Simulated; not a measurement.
**H2O2: harmonic frequencies at the relaxed geometry**

Wanted for H2O2: harmonic frequencies at the relaxed geometry. SMILES: OO.

All numbers are computed with an electronic-structure code through its Python package. Level of theory: PBE0/def2-SVP.

**What is known from experiment.**

Hydrogen peroxide is a twisted chain in which a single O–O bond joins two hydroxyl groups turned out of a common plane. In the gas the O–O bond is 1.4518 ± 0.0006 Å long and the O–H bond 0.962 ± 0.001 Å, with an H–O–O angle of 100.0 ± 0.1° and a dihedral angle of 113.7 ± 0.2° [2]. These are equilibrium parameters, fitted to the rotational constants of HOOH, HOOD and DOOD after coupled-cluster corrections for vibration [2]. They can be compared directly with a computed minimum, though they are not wholly independent of theory.

The measured rotational constants describe the vibrating molecule. For the ground state of HOOH, A, B and C are 301730.35, 26168.41 and 25158.11 MHz, and for DOOD 165084.51, 23328.73 and 22018.50 MHz, all quoted from earlier work [2]. Vibrational averaging places them below the constants of the static equilibrium structure, so a calculation at the minimum should give larger ones.

The two hydroxyl groups can also tunnel through the trans barrier between mirror-image forms, which splits the ground state. In HOOD, studied by submillimetre and far-infrared spectroscopy in a flowing gas of mixed isotopologues at room temperature, the splitting is 173461.54 ± 0.02 MHz [2], or roughly 6 cm⁻¹. The fit includes interaction between the two sublevels and gives each its own constants: A, B and C are 212836.71, 24848.38 and 23397.99 MHz in the lower, and 212665.34, 24812.97 and 23447.92 MHz in the upper, with fit uncertainties below 0.1 MHz [2]. A static calculation has no such splitting; it appears only when the torsional motion is solved on the potential. It also depends strongly on isotope, and in HOOH is roughly twice as large.

The infrared bands belong to H₂O₂ in ices and are doubtful as frequencies of the free molecule. After electron-irradiated water ice had been warmed to 170 K and most of the water had sublimed, the residue showed the asymmetric bend at 1389 cm⁻¹, the symmetric bend at 1454 cm⁻¹ and their combination at 2848 cm⁻¹ [3]. In the crystalline water ice at 12 K the combination band lay at 2851 ± 2 cm⁻¹ and was about 45 cm⁻¹ wide [3]. Hydrogen bonding stiffens the bends, the asymmetric one most, and so puts them well above their gas-phase positions. H₂¹⁸O₂, formed at 10 K in an ice grown from acetylene, ¹⁸O₂ and hydrogen atoms, absorbed at 832 and 1384 cm⁻¹ in reflection–absorption spectra [1]; the lower band is probably the O–O stretch.

Sources

[1] "Formation of complex molecules in translucent clouds: Acetaldehyde, vinyl alcohol, ketene, and ethanol via nonenergetic processing of C2H2 ice" (2020, arXiv:2002.06971)
[2] "Accidental Interaction in the Torsional Spectrum of Singly Deuterated Hydrogen Peroxide HOOD" (2021, arXiv:2105.09186)
[3] "Formation of Hydrogen, Oxygen, and Hydrogen Peroxide in Electron Irradiated Crystalline Water Ice" (2005, arXiv:astro-ph/0511548)

This is context; the session makes no direct comparison.

**1. Starting point**

Bond lengths: O1–O2 1.454 Å, O1–H3 0.976 Å, O2–H4 0.976 Å. Angles: O1–O2–H4 96.8°, O2–O1–H3 96.8°.

The script holds or builds the structure itself.

**2. The code**

File run_freq.py:

```python
import itertools

import dft
from ase.data import atomic_numbers, covalent_radii
import numpy as np

GEOMETRY = """
O    -0.65160    0.20350    0.32480
O     0.64730    0.21090   -0.32870
H    -1.14380   -0.22290   -0.40220
H     1.14810   -0.19160    0.40610
"""

molecule = dft.Crystal.molecule()
for line in GEOMETRY.strip().splitlines():
    symbol, *xyz = line.split()
    molecule = molecule.atom(symbol, [float(v) for v in xyz])

model = molecule.calculation()
model = model.basis(gaussian="def2-SVP").functional("PBE0")
symbols = [site.symbol for site in molecule.cartesian_sites]
start = np.array([site.position_ang for site in molecule.cartesian_sites], dtype=float)
r = model.relax(force_tolerance=0.003).run().report
end = np.array(r["positions_ang"])

radius = [covalent_radii[atomic_numbers[s]] for s in symbols]
span = lambda where, i, j: np.linalg.norm(where[i] - where[j])
bonded = [(i, j) for i, j in itertools.combinations(range(len(symbols)), 2) if min(span(start, i, j), span(end, i, j)) < 1.2 * (radius[i] + radius[j])]
print("pair        before    after (A)")
for i, j in bonded:
    print(f"{symbols[i]}{i}-{symbols[j]}{j}".ljust(10), f"{span(start, i, j):8.4f} {span(end, i, j):8.4f}")

minimum = dft.Crystal.molecule()
for symbol, place in zip(symbols, end):
    minimum = minimum.atom(symbol, place.tolist())
vibrating = (
    minimum.calculation()
    .basis(gaussian="def2-SVP")
    .functional("PBE0")
    .phonons(temperatures=(200, 600, 100))
)
vib = vibrating.run().report["vibrations"]
sums = vib["harmonic_sums"]
modes = [m["omega_inv_cm"] for m in sums["modes_at_gamma"] if m["rigid_motion"] == "no"]
print("frequencies (1/cm):", " ".join(f"{w:.0f}" for w in modes))
print("imaginary modes:", sum(w < 0 for w in modes), " zero-point energy:", round(sums["zero_point_energy_ev"], 4), "eV")
print("T (K)   F_vib (eV)   S_vib (meV/K)   C_vib (meV/K)")
for row in zip(sums["temperatures_k"], sums["vibrational_free_energy_ev"], vib["entropy_ev_per_k"], vib["heat_capacity_ev_per_k"]):
    print(f"{row[0]:6.1f} {row[1]:11.4f} {1000 * row[2]:13.4f} {1000 * row[3]:15.4f}")
```

**3. The input behind the calls**

The engine receives this input (first run):

```yaml
crystal:
  periodic: [false, false, false]
  atoms:
    - { symbol: O, position_ang: [-0.6516, 0.2035, 0.3248] }
    - { symbol: O, position_ang: [0.6473, 0.2109, -0.3287] }
    - { symbol: H, position_ang: [-1.1438, -0.2229, -0.4022] }
    - { symbol: H, position_ang: [1.1481, -0.1916, 0.4061] }
basis:
  gaussian:
    orbitals: def2-SVP
hamiltonian:
  xc: pbe0
relax:
  f_tol: 0.003
```

**4. Launch**

On the command line:

```bash
$ python run_freq.py
```

The log of the run:

```text
pair        before    after (A)
O0-O1        1.4540   1.4185
O0-H2        0.9760   0.9670
O1-H3        0.9761   0.9670
frequencies (1/cm): 354 1012 1342 1481 3825 3826
imaginary modes: 0  zero-point energy: 0.734 eV
T (K)   F_vib (eV)   S_vib (meV/K)   C_vib (meV/K)
 200.0      0.7326        0.0262          0.0554
 300.0      0.7285        0.0557          0.0935
 400.0      0.7213        0.0883          0.1354
 500.0      0.7108        0.1229          0.1748
 600.0      0.6967        0.1578          0.2084
```

Wall time 4 s (1 thread of AMD EPYC 9B45 (Zen 5), shared host); peak memory 0.17 GiB.

**5. Inputs of later runs**

The engine's inputs for the other runs:

Run 2, against run 1:

```diff
@@ -4,4 +4,4 @@
-    - { symbol: O, position_ang: [-0.6516, 0.2035, 0.3248] }
-    - { symbol: O, position_ang: [0.6473, 0.2109, -0.3287] }
-    - { symbol: H, position_ang: [-1.1438, -0.2229, -0.4022] }
-    - { symbol: H, position_ang: [1.1481, -0.1916, 0.4061] }
+    - { symbol: O, position_ang: [-0.6514784330751373, 0.24198723545125897, 0.28391784414851134] }
+    - { symbol: O, position_ang: [0.6463737319887759, 0.2501078087402863, -0.28850993441972794] }
+    - { symbol: H, position_ang: [-1.1430260045816094, -0.26154036821569293, -0.3792901389153256] }
+    - { symbol: H, position_ang: [1.1481307056679706, -0.23065467597585237, 0.3838822291865422] }
@@ -13,2 +13,5 @@
-relax:
-  f_tol: 0.003
+phonons:
+  temperatures:
+    t_min: 200.0
+    t_max: 600.0
+    t_step: 100.0
```

Lines on the test bed's own set-up are left out of the output.

**6. The runs side by side**

One row for each of the 2 runs:

| run | kind of run | energy from run 1 (eV) | SCF cycles in all | CPU time (s) |
| --- | --- | --- | --- | --- |
| 1 | relaxation | 0.0000 | 64 | 1.8 |
| 2 | phonons | 0.0000 | 87 | 1.9 |

**7. Path of the relaxation of run 1**

The steps of the relaxation:

```
step  energy from step 1 (eV)  largest force component (eV/Å)
   1                   0.0000                          1.1299
   2                  -0.0265                          0.4769
   3                  -0.0285                          0.6950
   4                  -0.0372                          0.0244
   5                  -0.0378                          0.0158
   6                  -0.0383                          0.0370
   7                  -0.0383                          0.0040
   8                  -0.0383                          0.0008
```

Step 1 is the start.

Before: Bond lengths: O1–O2 1.454 Å, O1–H3 0.976 Å, O2–H4 0.976 Å. Angles: O1–O2–H4 96.8°, O2–O1–H3 96.8°.

After: Bond lengths: O1–O2 1.419 Å, O1–H3 0.967 Å, O2–H4 0.967 Å. Angles: O1–O2–H4 101.0°, O2–O1–H3 101.0°.

**8. Vibrations**

Frequencies (cm⁻¹; negative: imaginary): 354, 1012, 1342, 1481, 3825, 3826.

**9. Results**

```
                             quantity        value
                        runs compared            2
     moves of the relaxation of run 1            7
               energy gained in run 1     0.038 eV
last largest force component of run 1  0.0008 eV/Å
                    highest frequency    3826 cm⁻¹
                      imaginary modes            0
                    zero-point energy     0.734 eV
```

Run 1: After 7 moves the largest shift is 0.056 Å. All frequencies are real, so the geometry is a minimum. The values are harmonic; measured fundamentals also hold anharmonic shifts, mostly downward for stretches. The frequencies are harmonic and unscaled, in a modest basis. The result belongs to the one conformer reached from this start, and soft torsions count as harmonic oscillators.
